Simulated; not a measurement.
# Si2 (singlet): trial inputs and their diagnosis

3 inputs are run for Si2 (singlet) as typed; the log has to tell whether the result can be used and what must change.

Computed with an electronic-structure code, Gaussian basis. Level: the settings change from run to run.

15 further runs of the same task are left out: 2 that didn't finish, 13 set aside as unsound or not needed.

**1. The system**

The geometry is a PBE0/def2-TZVP stationary point (not a proven minimum) of the parent state, kept for this charge and spin.

2 atoms, charge 0, spin multiplicity 1.

Atoms are counted from 1 here; the program's logs count them from 0.

Bond lengths: Si1–Si2 2.255 Å.

**2. Input 1**

in.yaml

```yaml
crystal:
  periodic: [false, false, false]
  atoms:
    - {symbol: Si, position_ang: [0.000000, 0.000000, 0.000000]}
    - {symbol: Si, position_ang: [0.000000, 0.000000, 2.254714]}
basis:
  gaussian: {orbitals: 6-31G}
correlation: {method: fic_mrcisd_q_relaxed, electrons: outside_noble_gas, active_space: {window: {electrons: 2, orbitals: 2}, states: [{multiplicity: 1, weights: [1, 0.5, 0.5, 0.5]}], root: 2}}
scf: {lower_state_search: off}
```

The run is started by

```console
> dft run in.yaml --threads 1 --pin off --events-out ev --progress --plain --max-ram 2393MiB
```

Standard output:

```text
Functional definition: HF
  name "HF"
  cite "Fock, Z. Phys. 61, 126 (1930) doi:10.1007/BF01340294"
  parent pbe
  exchange = exact_x
  correlation = 0
these checks for a lower state are left out or cut short: stability, starts, cluster_reference, orbital_swaps, neighbouring_geometries, increment
496 factors; integrals over basis functions are off by at most 3.1e-8 eV
mean field evaluation 1: about -15717.2486 eV, gradient 4.1e0 eV
mean field evaluation 2: about -15717.2504 eV, gradient 4.1e0 eV
mean field evaluation 4: about -15717.3818 eV, gradient 2.0e-1 eV
mean field evaluation 8: about -15717.3821 eV, gradient 2.2e-5 eV
mean field -15717.38211584 eV, -577.6031391328 hartree, gradient 5.0e-7 eV, S^2 0.000000; 0 other end points of the search recorded, 0 dependent functions left out
reference -15717.38211584 eV, -577.6031391328 hartree; 14, 14 occupied and 12, 12 virtual orbitals, 496 factors
Error: 4 states are sought, and the space of determinants holds 3 states of this symmetry and spin
```

Wall time 0.18 s (1 thread of Arm Neoverse V2, shared host).

**Diagnosis.** The run stopped with an error. It says: «4 states are sought, and the space of determinants holds 3 states of this symmetry and spin». Cure: ask for fewer states or enlarge the space.

**3. Input 2**

in.yaml

```yaml
crystal:
  periodic: [false, false, false]
  atoms:
    - {symbol: Si, position_ang: [0.000000, 0.000000, 0.000000]}
    - {symbol: Si, position_ang: [0.000000, 0.000000, 2.254714]}
basis:
  gaussian: {orbitals: 6-31G}
correlation: {method: sc_nevpt2, electrons: all, active_space: {window: {electrons: 2, orbitals: 2}, states: [{multiplicity: 1, weights: [1, 1]}], root: 2}}
accuracy: high
scf: {lower_state_search: off}
```

Same command.

Standard output:

```text
Error: the active space averages no state 2, counted from zero
```

Wall time 0.03 s (1 thread of Arm Neoverse V2, shared host).

**Diagnosis.** The run was refused. The root asked for lies beyond the states averaged. To mend it, average more states or name a lower root.

**4. Input 3**

in.yaml

```yaml
crystal:
  periodic: [false, false, false]
  atoms:
    - {symbol: Si, position_ang: [0.000000, 0.000000, 0.000000]}
    - {symbol: Si, position_ang: [0.000000, 0.000000, 2.254714]}
basis:
  gaussian: {orbitals: STO-3G}
magnetization: {spin_polarized: false, initial_magnetization: 4}
correlation: {method: sc_nevpt2, electrons: outside_noble_gas, active_space: {window: {electrons: 8, orbitals: 6}}}
```

Launched as before.

Standard output:

```text
Functional definition: HF
  name "HF"
  cite "Fock, Z. Phys. 61, 126 (1930) doi:10.1007/BF01340294"
  parent pbe
  exchange = exact_x
  correlation = 0
188 factors; integrals over basis functions are off by at most 8.2e-6 eV
mean field evaluation 1: about -15537.3328 eV, gradient 1.7e0 eV
mean field evaluation 2: about -15537.3420 eV, gradient 1.7e0 eV
mean field evaluation 4: about -15537.3547 eV, gradient 2.1e-1 eV
mean field evaluation 8: about -15537.3557 eV, gradient 1.1e-4 eV
mean field evaluation 16: about -15537.2345 eV, gradient 9.2e-1 eV
mean field evaluation 32: about -15537.1345 eV, gradient 2.1e0 eV
mean field -15537.35568387 eV, -570.9872897842 hartree, gradient 8.0e-8 eV, S^2 6.000000; 6 other end points of the search recorded, 0 dependent functions left out
reference -15537.35568387 eV, -570.9872897842 hartree; 16, 12 occupied and 2, 6 virtual orbitals, 188 factors
state -15537.36444399 eV, -570.9876117126 hartree
state -15537.36444399 eV, -570.9876117126 hartree; corrected -15538.26802205 eV, -571.0208175942 hartree
Total energy: -15538.26802205 eV, -571.0208175942 hartree
```

Wall time 0.15 s (1 thread of Arm Neoverse V2, shared host).

**Diagnosis.** The run converged, which proves nothing about the input. Far too many unpaired electrons are asked for. Its energy belongs to the state of multiplicity 5, not to the singlet that was meant. Fix: set initial_magnetization to that of the wanted state.

**5. How the runs ended**

```tsv
input	level	ended	cause	time
1	MRCISD+Q(relaxed)(2,2)/6-31G	stopped by an error	4 states are sought, and the space of determinants holds 3 states of this symmetry and spin	0.18 s
2	NEVPT2(2,2)/6-31G	refused	the root asked for lies beyond the states averaged	0.03 s
3	NEVPT2(8,6)/STO-3G	converged	far too many unpaired electrons are asked for	0.15 s
```

1 stopped by an error, 1 refused, 1 converged. The input that converges on a wrong geometry or spin is the dangerous one: no error points at it, so geometry and ⟨S²⟩ have to be checked.
